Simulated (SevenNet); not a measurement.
# bcc Mo

Calculation: the machine-learned potential SevenNet-0 (trained on PBE and PBE+U data).

Cell (relaxed at this level):

```cif
data_Mo
_chemical_formula_sum 'Mo1'
_space_group_name_H-M_alt 'P 1'
_space_group_IT_number 1
_cell_length_a 2.74306
_cell_length_b 2.74306
_cell_length_c 2.74306
_cell_angle_alpha 109.471
_cell_angle_beta 109.471
_cell_angle_gamma 109.471
loop_
_space_group_symop_operation_xyz
  'x, y, z'
loop_
_atom_site_label
_atom_site_type_symbol
_atom_site_fract_x
_atom_site_fract_y
_atom_site_fract_z
_atom_site_occupancy
Mo1 Mo 0.00000 0.00000 0.00000 1
```

```
Quantity                    Value
------------------------  -------
vacancy formation energy  0.96 eV
```

Measured, for comparison: vacancy formation energy 3.12 ± 0.1 eV (midpoint of the printed range, monovacancy, sources range from 3.12 to 3.60; as tabulated in Byggmästar et al. (2020), arXiv:2006.14365). Computed less measured: vacancy formation energy -2.16 eV (-2.16 eV to -2.64 eV over the range).

A machine-learned potential is trained on density-functional data: it inherits that level's misses and adds fitting errors of its own.

Note: the model gives imaginary modes for this phase (in the spectrum interpolated from a supercell).
